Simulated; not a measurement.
# BNH (quartet): the correlation ladder at distance B1–H3 = 2.188 Å, cc-pVDZ, part 2 of 2

Gaussian basis; cc-pVDZ, core rule «outside noble gas», up to 2 orbitals frozen. The steps go on from the part before.

### Step 11. CASSCF and MRCISD+Q, 9 electrons in 9 orbitals

Input file in.yaml:

```yaml
crystal:
  periodic: [false, false, false]
  atoms:
    - {symbol: B, position_ang: [0.000000, -0.215653, 0.749651]}
    - {symbol: N, position_ang: [0.000000, 0.057000, -0.728338]}
    - {symbol: H, position_ang: [0.000000, 1.520972, 2.080619]}
basis:
  gaussian: {orbitals: cc-pVDZ}
magnetization: {spin_polarized: false, initial_magnetization: 3}
correlation: {method: fic_mrcisd_q, electrons: outside_noble_gas, active_space: {window: {electrons: 9, orbitals: 9}, shells: [{species: B, l: s, shell: 2}, {species: B, l: p, shell: 2}, {species: H, l: s, shell: 1}, {species: "N", l: s, shell: 2}, {species: "N", l: p, shell: 2}]}}
```

The run is started by

```sh
> dft run in.yaml --threads 1 --pin off --events-out ev --progress --plain --max-ram 2393MiB
```

The program printed, shortened:

```text
Functional definition: HF
  name "HF"
  cite "Fock, Z. Phys. 61, 126 (1930) doi:10.1007/BF01340294"
  parent pbe
[...]
589 factors; integrals over basis functions are off by at most 1.3e-7 eV
[...]
mean field -2162.40963903 eV, -79.4670885006 hartree, gradient 8.5e-6 eV, S^2 3.750000; 13 other end points of the search recorded, 0 dependent functions left out
reference -2162.40963903 eV, -79.4670885006 hartree; 8, 5 occupied and 25, 28 virtual orbitals, 589 factors
state -2164.98652225 eV, -79.5617872120 hartree
contracted CI cycle   1: correlation 0.00000000 eV, 0.0000000000 hartree, residual 1.63e1 eV
contracted CI cycle   2: correlation -3.14281440 eV, -0.1154962988 hartree, residual 2.84e0 eV
contracted CI cycle   3: correlation -3.24117005 eV, -0.1191108022 hartree, residual 5.50e-1 eV
contracted CI cycle   4: correlation -3.24532701 eV, -0.1192635679 hartree, residual 1.29e-1 eV
contracted CI cycle   5: correlation -3.24554239 eV, -0.1192714829 hartree, residual 3.01e-2 eV
contracted CI cycle   6: correlation -3.24555397 eV, -0.1192719084 hartree, residual 7.66e-3 eV
contracted CI cycle   7: correlation -3.24555469 eV, -0.1192719351 hartree, residual 2.00e-3 eV
contracted CI cycle   8: correlation -3.24555474 eV, -0.1192719369 hartree, residual 4.49e-4 eV
state -2164.98652225 eV, -79.5617872120 hartree; corrected -2168.38704225 eV, -79.6867540171 hartree
Total energy: -2168.38704225 eV, -79.6867540171 hartree
Checks for a lower state left out: starts, orbital_swaps
```

Run time: 4.1 s. Hardware: 1 thread of Arm Neoverse V1, shared host; peak memory 0.33 GiB.

From the report: 3,528 determinants; active occupations 1.99, 1.95, 1.88, 1.03, 0.99, 0.98, 0.11, 0.05, 0.03.

### Step 12. CASSCF and NEVPT2, 9 electrons in 9 orbitals

Input file in.yaml:

```yaml
crystal:
  periodic: [false, false, false]
  atoms:
    - {symbol: B, position_ang: [0.000000, -0.215653, 0.749651]}
    - {symbol: N, position_ang: [0.000000, 0.057000, -0.728338]}
    - {symbol: H, position_ang: [0.000000, 1.520972, 2.080619]}
basis:
  gaussian: {orbitals: cc-pVDZ}
magnetization: {spin_polarized: false, initial_magnetization: 3}
correlation: {method: sc_nevpt2, electrons: outside_noble_gas, active_space: {window: {electrons: 9, orbitals: 9}, shells: [{species: B, l: s, shell: 2}, {species: B, l: p, shell: 2}, {species: H, l: s, shell: 1}, {species: "N", l: s, shell: 2}, {species: "N", l: p, shell: 2}]}}
```

Launched as before.

The program printed, shortened:

```text
Functional definition: HF
  name "HF"
  cite "Fock, Z. Phys. 61, 126 (1930) doi:10.1007/BF01340294"
  parent pbe
[...]
589 factors; integrals over basis functions are off by at most 1.3e-7 eV
[...]
mean field -2162.40963903 eV, -79.4670885006 hartree, gradient 8.5e-6 eV, S^2 3.750000; 13 other end points of the search recorded, 0 dependent functions left out
reference -2162.40963903 eV, -79.4670885006 hartree; 8, 5 occupied and 25, 28 virtual orbitals, 589 factors
state -2164.98652225 eV, -79.5617872120 hartree
state -2164.98652225 eV, -79.5617872120 hartree; corrected -2167.71664017 eV, -79.6621171953 hartree
Total energy: -2167.71664017 eV, -79.6621171953 hartree
Checks for a lower state left out: starts, orbital_swaps
```

Wall time 2.5 s (1 thread of Arm Neoverse V1, shared host).

From the report: 3,528 determinants; active occupations 1.99, 1.95, 1.88, 1.03, 0.99, 0.98, 0.11, 0.05, 0.03.

### Step 13. Natural occupations

Natural occupations of the CASSCF valence state about the gap (report; correlated orbitals 1 to 9): 1.987, 1.949, 1.881, 1.026, 0.993, 0.977, 0.110, 0.046, 0.031. The count of effectively unpaired electrons, Σ n²(2 − n)², is 3.11; a single determinant of this spin has 3.

### Step 14. Misses and costs

The yardstick is RCCSDT(Q), where the cluster series has nearly closed. Rows without a time come out of other runs: HF, MP2 and CCSD of CCSD(T), CCSDT of CCSDT(Q), CASSCF and MRCISD of the multireference runs.

Differences are taken before rounding.

```csv
method,energy from the lowest RHF (meV),from RCCSDT(Q) (meV),time
UHF,-708.6,+5316.9,
RMP2,-4964.1,+1061.4,
UMP2,-4570.6,+1454.9,
CISD,-5082.3,+943.2,2.2 s
RCCSD,-5648.5,+377.0,
UCCSD,-5714.9,+310.6,
RCCSD(T),-5951.4,+74.1,2.8 s
UCCSD(T),-5905.8,+119.7,3.5 s
BCCD(T),-5929.9,+95.6,3.4 s
RCCSDT,-5994.4,+31.1,
UCCSDT,-6001.9,+23.6,
RCCSDT(Q),-6025.5,0,15 s
UCCSDT(Q),-6034.2,-8.7,15 s
CASSCF pair,-979.7,+5045.8,
NEVPT2 pair,-4846.4,+1179.1,1.1 s
MRCISD pair,-5430.7,+594.8,
MRCISD+Q pair,-5783.5,+242.0,1.5 s
CASSCF valence,-2576.9,+3448.6,
NEVPT2 valence,-5307.0,+718.5,2.5 s
MRCISD valence,-5822.5,+203.1,
MRCISD+Q valence,-5977.4,+48.1,4.1 s
```

Among the levels timed on like hardware and quicker than the yardstick, those that no quicker one beats, quickest first: NEVPT2 pair (1.1 s, +1179.1 meV); MRCISD+Q pair (1.5 s, +242.0 meV); RCCSD(T) (2.8 s, +74.1 meV); MRCISD+Q valence (4.1 s, +48.1 meV).

Left out of the table: RHF (another determinant or state than the rows shown).

### Step 15. Results

This closing draws on all 2 parts.

| quantity | value |
| --- | --- |
| RCCSDT(Q) below the RHF energy | -6.0255 eV |
| RMP2 from RCCSDT(Q) | +1061.4 meV |
| UMP2 from RCCSDT(Q) | +1454.9 meV |
| RCCSD from RCCSDT(Q) | +377.0 meV |
| RCCSD(T) from RCCSDT(Q) | +74.1 meV |
| UCCSD(T) from RCCSDT(Q) | +119.7 meV |
| UCCSDT(Q) from RCCSDT(Q) | -8.7 meV |
| NEVPT2 pair from RCCSDT(Q) | +1179.1 meV |
| MRCISD+Q pair from RCCSDT(Q) | +242.0 meV |
| NEVPT2 valence from RCCSDT(Q) | +718.5 meV |
| levels within 1 kcal/mol (43 meV) | RCCSDT, UCCSDT, UCCSDT(Q) |
| T1 diagnostic | 0.064 |
| effectively unpaired electrons | 3.11 |

What this shows: RCCSD(T) lands +74.1 meV from the yardstick (1.2 % of the correlation energy). CCSD(T) misses by +74.1 meV on the restricted determinant and by +119.7 meV on the unrestricted one; the two need not hold the same state or core. The occupations are near whole numbers, but T1 = 0.064 shows that the orbitals relax strongly. Of the multireference levels listed MRCISD+Q valence comes nearest in total energy (+48.1 meV), which doesn't show that its space is the better one. These misses are within one basis, not against nature; the frozen cores of restricted and unrestricted runs differ, which can shift their rows.

For cost: MRCISD+Q valence gets within 48.1 meV in 4.1 s, where RCCSDT(Q) took 15 s; the quickest level in the cost chart, NEVPT2 pair, takes 1.1 s and misses by 1179.1 meV.
